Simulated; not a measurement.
System: NH2, charge 0, doublet. NH2 (SMILES [NH2], doublet).
B3LYP-D3(BJ)/def2-TZVP minimum from the program:
```xyz
3

N      0.0046     0.0019     0.1418
H     -0.0276     0.7996    -0.5065
H     -0.0044    -0.8126    -0.4860
```
Charge 0, spin multiplicity 2.

Total energies in hartree. Radicals and triplets start from unrestricted determinants; spin-orbit coupling is neglected. Correlated methods leave the cores frozen. No relativity. For partners of very few electrons the exact lower level stands in for a higher one.

```csv
species,HF/cc-pVTZ,CCSD(T)/cc-pVTZ,HF/cc-pVQZ,CCSD(T)/cc-pVQZ,CCSDT(Q)/cc-pVQZ
"1: NH2 (SMILES [NH2], doublet)",-55.58579,-55.79359,-55.59045,-55.81078,-55.81140
2: N (quartet),-54.40069,-54.51471,-54.40372,-54.52482,-54.52521
3: H (doublet),-0.49981,-0.49981,-0.49995,-0.49995,-0.49995
```

Problem. Work out the enthalpy of formation at 298 K (by atomisation, with harmonic B3LYP-D3(BJ) thermal terms and the atoms' measured values of the G2/97 table; no spin-orbit terms) in kcal/mol: take Hartree-Fock from cc-pVQZ, extrapolate the CCSD(T) correlation energy as X^-3 (X = 3, 4), and add CCSDT(Q) - CCSD(T) in cc-pVQZ. The further terms named in the bracket sum to +0.36169 hartree. 1 hartree = 627.51 kcal/mol.

Solution. 
Species 1: correlation (64·(-0.22033) - 27·(-0.20780))/37 = -0.22947; step -0.00062; E1 = -55.59045 + (-0.22947) + (-0.00062) = -55.82054
Species 2: correlation (64·(-0.12110) - 27·(-0.11402))/37 = -0.12627; step -0.00039; E2 = -54.40372 + (-0.12627) + (-0.00039) = -54.53038
Species 3: correlation (64·(0.00000) - 27·(0.00000))/37 = 0.00000; step +0.00000; E3 = -0.49995 + (0.00000) + (+0.00000) = -0.49995
+1·E1 -1·E2 -2·E3 +0.36169 = 0.07143 hartree = 44.8 kcal/mol. Measured: 45.1 kcal/mol, 188.7 kJ/mol (G2/97 table in ASE (Curtiss et al.)). The composite differs from it by -0.3 kcal/mol; core, relativistic and spin-orbit terms are not in it.
